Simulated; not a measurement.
# Si₂+ (quartet): PBE, BLYP, r2SCAN over a scan of the distance Si1–Si2, cc-pVDZ, part 2 of 3

Gaussian basis; cc-pVDZ, all electrons in the functionals. Earlier steps stand in the parts before.

### 15 BLYP, 2.273 Å

Input file in.yaml:

```yaml
crystal:
  periodic: [false, false, false]
  atoms:
    - {symbol: Si, position_ang: [0.000000, 0.000000, 0.000000]}
    - {symbol: Si, position_ang: [0.000000, 0.000000, 2.272600]}
basis:
  gaussian: {orbitals: cc-pVDZ}
total_charge: 1
magnetization: {spin_polarized: true, initial_magnetization: 3}
hamiltonian: {xc: {name: BLYP}}
```

Launch:

```bash
$ dft run in.yaml --threads 1 --pin off --events-out ev --progress --plain --max-ram 2393MiB
```

What it wrote, cut to the lines that bear on the results:

```text
Functional definition: BLYP
  name "BLYP"
  cite "Becke, Phys. Rev. A 38, 3098 (1988) doi:10.1103/PhysRevA.38.3098"
  cite "Lee, Yang & Parr, Phys. Rev. B 37, 785 (1988) doi:10.1103/PhysRevB.37.785"
[...]
370 factors; integrals over basis functions are off by at most 9.4e-4 eV
[...]
mean field -15744.00838285 eV, -578.5816363975 hartree, gradient 1.7e-6 eV, S^2 3.750245; 0 other end points of the search recorded, 0 dependent functions left out
reference -15744.00861983 eV, -578.5816451065 hartree; 15, 12 occupied and 21, 24 virtual orbitals, 370 factors
Total energy: -15744.00861983 eV, -578.5816451065 hartree
```

It took 0.57 s on 1 thread of Arm Neoverse V2, shared host.

From the report: ⟨S²⟩ of the determinant 3.750 (pure quartet: 3.75).

### 16 BLYP, 2.555 Å

in.yaml, as its differences from that of step 15:

```diff
@@ -4,3 +4,3 @@
     - {symbol: Si, position_ang: [0.000000, 0.000000, 0.000000]}
-    - {symbol: Si, position_ang: [0.000000, 0.000000, 2.272600]}
+    - {symbol: Si, position_ang: [0.000000, 0.000000, 2.555000]}
 basis:
```

Same command.

What it wrote, cut to the lines that bear on the results:

```text
Functional definition: BLYP
  name "BLYP"
  cite "Becke, Phys. Rev. A 38, 3098 (1988) doi:10.1103/PhysRevA.38.3098"
  cite "Lee, Yang & Parr, Phys. Rev. B 37, 785 (1988) doi:10.1103/PhysRevB.37.785"
[...]
370 factors; integrals over basis functions are off by at most 1.3e-3 eV
[...]
mean field -15743.89074446 eV, -578.5773132663 hartree, gradient 3.4e-6 eV, S^2 3.750224; 0 other end points of the search recorded, 0 dependent functions left out
reference -15743.89099338 eV, -578.5773224139 hartree; 15, 12 occupied and 21, 24 virtual orbitals, 370 factors
Total energy: -15743.89099338 eV, -578.5773224139 hartree
```

Wall time 0.63 s (1 thread of Arm Neoverse V2, shared host).

From the report: ⟨S²⟩ of the determinant 3.750 (pure quartet: 3.75).

From 2.273 Å: +11.3 kJ/mol.

### 17 BLYP, 2.824 Å

in.yaml, as its differences from that of step 16:

```diff
@@ -4,3 +4,3 @@
     - {symbol: Si, position_ang: [0.000000, 0.000000, 0.000000]}
-    - {symbol: Si, position_ang: [0.000000, 0.000000, 2.555000]}
+    - {symbol: Si, position_ang: [0.000000, 0.000000, 2.824000]}
 basis:
```

Same command.

What it wrote, cut to the lines that bear on the results:

```text
Functional definition: BLYP
  name "BLYP"
  cite "Becke, Phys. Rev. A 38, 3098 (1988) doi:10.1103/PhysRevA.38.3098"
  cite "Lee, Yang & Parr, Phys. Rev. B 37, 785 (1988) doi:10.1103/PhysRevB.37.785"
[...]
370 factors; integrals over basis functions are off by at most 1.2e-3 eV
[...]
mean field -15743.51035884 eV, -578.5633343526 hartree, gradient 4.4e-6 eV, S^2 3.750197; 1 other end points of the search recorded, 0 dependent functions left out
reference -15743.51061935 eV, -578.5633439264 hartree; 15, 12 occupied and 21, 24 virtual orbitals, 370 factors
Total energy: -15743.51061935 eV, -578.5633439264 hartree
```

Run time: 0.69 s. Hardware: 1 thread of Arm Neoverse V2, shared host.

From the report: ⟨S²⟩ of the determinant 3.750 (pure quartet: 3.75).

From 2.273 Å: +48.0 kJ/mol.

### 18 BLYP, 3.177 Å

in.yaml, as its differences from that of step 17:

```diff
@@ -4,3 +4,3 @@
     - {symbol: Si, position_ang: [0.000000, 0.000000, 0.000000]}
-    - {symbol: Si, position_ang: [0.000000, 0.000000, 2.824000]}
+    - {symbol: Si, position_ang: [0.000000, 0.000000, 3.177000]}
 basis:
```

Same command.

What it wrote, cut to the lines that bear on the results:

```text
Functional definition: BLYP
  name "BLYP"
  cite "Becke, Phys. Rev. A 38, 3098 (1988) doi:10.1103/PhysRevA.38.3098"
  cite "Lee, Yang & Parr, Phys. Rev. B 37, 785 (1988) doi:10.1103/PhysRevB.37.785"
[...]
370 factors; integrals over basis functions are off by at most 1.1e-3 eV
[...]
mean field -15742.98804906 eV, -578.5441398224 hartree, gradient 1.8e-5 eV, S^2 3.750157; 12 other end points of the search recorded, 0 dependent functions left out
reference -15742.98832292 eV, -578.5441498867 hartree; 15, 12 occupied and 21, 24 virtual orbitals, 370 factors
Total energy: -15742.98832292 eV, -578.5441498867 hartree
```

It took 2.3 s on 1 thread of Arm Neoverse V2, shared host.

From the report: ⟨S²⟩ of the determinant 3.750 (pure quartet: 3.75).

From 2.273 Å: +98.4 kJ/mol.

### 19 BLYP, 3.679 Å

in.yaml, as its differences from that of step 18:

```diff
@@ -4,3 +4,3 @@
     - {symbol: Si, position_ang: [0.000000, 0.000000, 0.000000]}
-    - {symbol: Si, position_ang: [0.000000, 0.000000, 3.177000]}
+    - {symbol: Si, position_ang: [0.000000, 0.000000, 3.679000]}
 basis:
```

Launched as before.

What it wrote, cut to the lines that bear on the results:

```text
Functional definition: BLYP
  name "BLYP"
  cite "Becke, Phys. Rev. A 38, 3098 (1988) doi:10.1103/PhysRevA.38.3098"
  cite "Lee, Yang & Parr, Phys. Rev. B 37, 785 (1988) doi:10.1103/PhysRevB.37.785"
[...]
370 factors; integrals over basis functions are off by at most 5.1e-4 eV
[...]
mean field -15742.42479711 eV, -578.5234406952 hartree, gradient 4.3e-6 eV, S^2 3.750128; 15 other end points of the search recorded, 0 dependent functions left out
reference -15742.42508399 eV, -578.5234512377 hartree; 15, 12 occupied and 21, 24 virtual orbitals, 370 factors
Total energy: -15742.42508399 eV, -578.5234512377 hartree
```

Wall time 3.6 s (1 thread of Arm Neoverse V2, shared host).

From the report: ⟨S²⟩ of the determinant 3.750 (pure quartet: 3.75).

From 2.273 Å: +152.8 kJ/mol.

### 20 BLYP, 4.299 Å

in.yaml, as its differences from that of step 19:

```diff
@@ -4,3 +4,3 @@
     - {symbol: Si, position_ang: [0.000000, 0.000000, 0.000000]}
-    - {symbol: Si, position_ang: [0.000000, 0.000000, 3.679000]}
+    - {symbol: Si, position_ang: [0.000000, 0.000000, 4.299000]}
 basis:
```

The command is unchanged.

What it wrote, cut to the lines that bear on the results:

```text
Functional definition: BLYP
  name "BLYP"
  cite "Becke, Phys. Rev. A 38, 3098 (1988) doi:10.1103/PhysRevA.38.3098"
  cite "Lee, Yang & Parr, Phys. Rev. B 37, 785 (1988) doi:10.1103/PhysRevB.37.785"
[...]
370 factors; integrals over basis functions are off by at most 2.0e-4 eV
[...]
mean field -15742.02945051 eV, -578.5089119753 hartree, gradient 1.2e-6 eV, S^2 3.752302; 23 other end points of the search recorded, 0 dependent functions left out
reference -15742.02974581 eV, -578.5089228277 hartree; 15, 12 occupied and 21, 24 virtual orbitals, 370 factors
Total energy: -15742.02974581 eV, -578.5089228277 hartree
```

It took 7 s on 1 thread of Arm Neoverse V2, shared host.

From the report: ⟨S²⟩ of the determinant 3.752 (pure quartet: 3.75).

From 2.273 Å: +190.9 kJ/mol.

### 21 BLYP, 5.072 Å

in.yaml, as its differences from that of step 20:

```diff
@@ -4,3 +4,3 @@
     - {symbol: Si, position_ang: [0.000000, 0.000000, 0.000000]}
-    - {symbol: Si, position_ang: [0.000000, 0.000000, 4.299000]}
+    - {symbol: Si, position_ang: [0.000000, 0.000000, 5.072000]}
 basis:
```

Launched as before.

What it wrote, cut to the lines that bear on the results:

```text
Functional definition: BLYP
  name "BLYP"
  cite "Becke, Phys. Rev. A 38, 3098 (1988) doi:10.1103/PhysRevA.38.3098"
  cite "Lee, Yang & Parr, Phys. Rev. B 37, 785 (1988) doi:10.1103/PhysRevB.37.785"
[...]
370 factors; integrals over basis functions are off by at most 3.3e-4 eV
[...]
mean field -15741.87016607 eV, -578.5030583801 hartree, gradient 6.5e-6 eV, S^2 3.753875; 13 other end points of the search recorded, 0 dependent functions left out
reference -15741.87047184 eV, -578.5030696172 hartree; 15, 12 occupied and 21, 24 virtual orbitals, 370 factors
Total energy: -15741.87047184 eV, -578.5030696172 hartree
```

It took 8 s on 1 thread of Arm Neoverse V2, shared host.

From the report: ⟨S²⟩ of the determinant 3.754 (pure quartet: 3.75).

From 2.273 Å: +206.3 kJ/mol.

### 22 BLYP, 6.171 Å

in.yaml, as its differences from that of step 21:

```diff
@@ -4,3 +4,3 @@
     - {symbol: Si, position_ang: [0.000000, 0.000000, 0.000000]}
-    - {symbol: Si, position_ang: [0.000000, 0.000000, 5.072000]}
+    - {symbol: Si, position_ang: [0.000000, 0.000000, 6.171000]}
 basis:
```

Launched as before.

What it wrote, cut to the lines that bear on the results:

```text
Functional definition: BLYP
  name "BLYP"
  cite "Becke, Phys. Rev. A 38, 3098 (1988) doi:10.1103/PhysRevA.38.3098"
  cite "Lee, Yang & Parr, Phys. Rev. B 37, 785 (1988) doi:10.1103/PhysRevB.37.785"
[...]
370 factors; integrals over basis functions are off by at most 2.1e-4 eV
[...]
mean field -15741.85823795 eV, -578.5026200298 hartree, gradient 5.1e-6 eV, S^2 3.754042; 21 other end points of the search recorded, 0 dependent functions left out
reference -15741.85856805 eV, -578.5026321608 hartree; 15, 12 occupied and 21, 24 virtual orbitals, 370 factors
Total energy: -15741.85856805 eV, -578.5026321608 hartree
```

Wall time 16 s (1 thread of Arm Neoverse V2, shared host).

From the report: ⟨S²⟩ of the determinant 3.754 (pure quartet: 3.75).

From 2.273 Å: +207.4 kJ/mol.

### 23 BLYP, 7.771 Å

in.yaml, as its differences from that of step 22:

```diff
@@ -4,3 +4,3 @@
     - {symbol: Si, position_ang: [0.000000, 0.000000, 0.000000]}
-    - {symbol: Si, position_ang: [0.000000, 0.000000, 6.171000]}
+    - {symbol: Si, position_ang: [0.000000, 0.000000, 7.771000]}
 basis:
```

Same command.

What it wrote, cut to the lines that bear on the results:

```text
Functional definition: BLYP
  name "BLYP"
  cite "Becke, Phys. Rev. A 38, 3098 (1988) doi:10.1103/PhysRevA.38.3098"
  cite "Lee, Yang & Parr, Phys. Rev. B 37, 785 (1988) doi:10.1103/PhysRevB.37.785"
[...]
370 factors; integrals over basis functions are off by at most 9.6e-5 eV
[...]
mean field -15741.94904191 eV, -578.5059570138 hartree, gradient 8.7e-6 eV, S^2 3.754049; 7 other end points of the search recorded, 0 dependent functions left out
reference -15741.94940698 eV, -578.5059704300 hartree; 15, 12 occupied and 21, 24 virtual orbitals, 370 factors
Total energy: -15741.94940698 eV, -578.5059704300 hartree
```

Run time: 9.5 s. Hardware: 1 thread of Arm Neoverse V2, shared host.

From the report: ⟨S²⟩ of the determinant 3.754 (pure quartet: 3.75).

From 2.273 Å: +198.7 kJ/mol.

### 24 r2SCAN, 1.821 Å

Input file in.yaml:

```yaml
crystal:
  periodic: [false, false, false]
  atoms:
    - {symbol: Si, position_ang: [0.000000, 0.000000, 0.000000]}
    - {symbol: Si, position_ang: [0.000000, 0.000000, 1.821000]}
basis:
  gaussian: {orbitals: cc-pVDZ}
total_charge: 1
magnetization: {spin_polarized: true, initial_magnetization: 3}
hamiltonian: {xc: {name: r2SCAN}}
```

Launched as before.

What it wrote, cut to the lines that bear on the results:

```text
Functional definition: r2SCAN
  name "r2SCAN"
  cite "Furness, Kaplan, Ning, Perdew & Sun, J. Phys. Chem. Lett. 11, 8208 (2020) doi:10.1021/acs.jpclett.0c02405"
  cite "Furness, Kaplan, Ning, Perdew & Sun, J. Phys. Chem. Lett. 11, 9248 (2020) doi:10.1021/acs.jpclett.0c03077"
  parent r2scan
[...]
370 factors; integrals over basis functions are off by at most 1.2e-3 eV
[...]
mean field -15739.46987399 eV, -578.4148492734 hartree, gradient 1.8e-5 eV, S^2 3.750628; 1 other end points of the search recorded, 0 dependent functions left out
reference -15739.46988333 eV, -578.4148496164 hartree; 15, 12 occupied and 21, 24 virtual orbitals, 370 factors
Total energy: -15739.46988333 eV, -578.4148496164 hartree
```

It took 1.7 s on 1 thread of Arm Neoverse V2, shared host.

From the report: ⟨S²⟩ of the determinant 3.751 (pure quartet: 3.75).

### 25 r2SCAN, 2.054 Å

Input file in.yaml:

```yaml
crystal:
  periodic: [false, false, false]
  atoms:
    - {symbol: Si, position_ang: [0.000000, 0.000000, 0.000000]}
    - {symbol: Si, position_ang: [0.000000, 0.000000, 2.054000]}
basis:
  gaussian: {orbitals: cc-pVDZ}
total_charge: 1
magnetization: {spin_polarized: true, initial_magnetization: 3}
hamiltonian: {xc: {name: r2SCAN}}
output: {forces: true}
```

Launched as before.

What it wrote, cut to the lines that bear on the results:

```text
Functional definition: r2SCAN
  name "r2SCAN"
  cite "Furness, Kaplan, Ning, Perdew & Sun, J. Phys. Chem. Lett. 11, 8208 (2020) doi:10.1021/acs.jpclett.0c02405"
  cite "Furness, Kaplan, Ning, Perdew & Sun, J. Phys. Chem. Lett. 11, 9248 (2020) doi:10.1021/acs.jpclett.0c03077"
  parent r2scan
[...]
370 factors; integrals over basis functions are off by at most 9.8e-4 eV
[...]
mean field -15741.54039250 eV, -578.4909394251 hartree, gradient 1.4e-5 eV, S^2 3.750541; 0 other end points of the search recorded, 0 dependent functions left out
[...]
reference -15741.54040206 eV, -578.4909397762 hartree; 15, 12 occupied and 21, 24 virtual orbitals, 370 factors
Total energy: -15741.54040206 eV, -578.4909397762 hartree
Atom 0 at     0.000000     0.000000     0.000000 Å, force    -0.000000    -0.000000    -4.473123 eV/Å
Atom 1 at     0.000000     0.000000     2.054000 Å, force     0.000000     0.000000     4.473123 eV/Å
Dipole moment:     0.000000     0.000000     0.000000 e Å
```

Run time: 1.8 s. Hardware: 1 thread of Arm Neoverse V2, shared host.

From the report: ⟨S²⟩ of the determinant 3.751 (pure quartet: 3.75).

### 26 r2SCAN, 2.273 Å

Input file in.yaml:

```yaml
crystal:
  periodic: [false, false, false]
  atoms:
    - {symbol: Si, position_ang: [0.000000, 0.000000, 0.000000]}
    - {symbol: Si, position_ang: [0.000000, 0.000000, 2.272600]}
basis:
  gaussian: {orbitals: cc-pVDZ}
total_charge: 1
magnetization: {spin_polarized: true, initial_magnetization: 3}
hamiltonian: {xc: {name: r2SCAN}}
```

Same command.

What it wrote, cut to the lines that bear on the results:

```text
Functional definition: r2SCAN
  name "r2SCAN"
  cite "Furness, Kaplan, Ning, Perdew & Sun, J. Phys. Chem. Lett. 11, 8208 (2020) doi:10.1021/acs.jpclett.0c02405"
  cite "Furness, Kaplan, Ning, Perdew & Sun, J. Phys. Chem. Lett. 11, 9248 (2020) doi:10.1021/acs.jpclett.0c03077"
  parent r2scan
[...]
370 factors; integrals over basis functions are off by at most 9.4e-4 eV
[...]
mean field -15741.99757301 eV, -578.5077404989 hartree, gradient 1.9e-5 eV, S^2 3.750575; 0 other end points of the search recorded, 0 dependent functions left out
reference -15741.99758279 eV, -578.5077408583 hartree; 15, 12 occupied and 21, 24 virtual orbitals, 370 factors
Total energy: -15741.99758279 eV, -578.5077408583 hartree
```

It took 1.7 s on 1 thread of Arm Neoverse V2, shared host.

From the report: ⟨S²⟩ of the determinant 3.751 (pure quartet: 3.75).

### 27 r2SCAN, 2.555 Å

in.yaml, as its differences from that of step 26:

```diff
@@ -4,3 +4,3 @@
     - {symbol: Si, position_ang: [0.000000, 0.000000, 0.000000]}
-    - {symbol: Si, position_ang: [0.000000, 0.000000, 2.272600]}
+    - {symbol: Si, position_ang: [0.000000, 0.000000, 2.555000]}
 basis:
```

The command is unchanged.

What it wrote, cut to the lines that bear on the results:

```text
Functional definition: r2SCAN
  name "r2SCAN"
  cite "Furness, Kaplan, Ning, Perdew & Sun, J. Phys. Chem. Lett. 11, 8208 (2020) doi:10.1021/acs.jpclett.0c02405"
  cite "Furness, Kaplan, Ning, Perdew & Sun, J. Phys. Chem. Lett. 11, 9248 (2020) doi:10.1021/acs.jpclett.0c03077"
  parent r2scan
[...]
370 factors; integrals over basis functions are off by at most 1.3e-3 eV
[...]
mean field -15741.74887378 eV, -578.4986009706 hartree, gradient 3.9e-5 eV, S^2 3.750780; 0 other end points of the search recorded, 0 dependent functions left out
reference -15741.74888381 eV, -578.4986013393 hartree; 15, 12 occupied and 21, 24 virtual orbitals, 370 factors
Total energy: -15741.74888381 eV, -578.4986013393 hartree
```

It took 1.6 s on 1 thread of Arm Neoverse V2, shared host.

From the report: ⟨S²⟩ of the determinant 3.751 (pure quartet: 3.75).

From 2.273 Å: +24.0 kJ/mol.

(Part 2 of 3 ends here.)
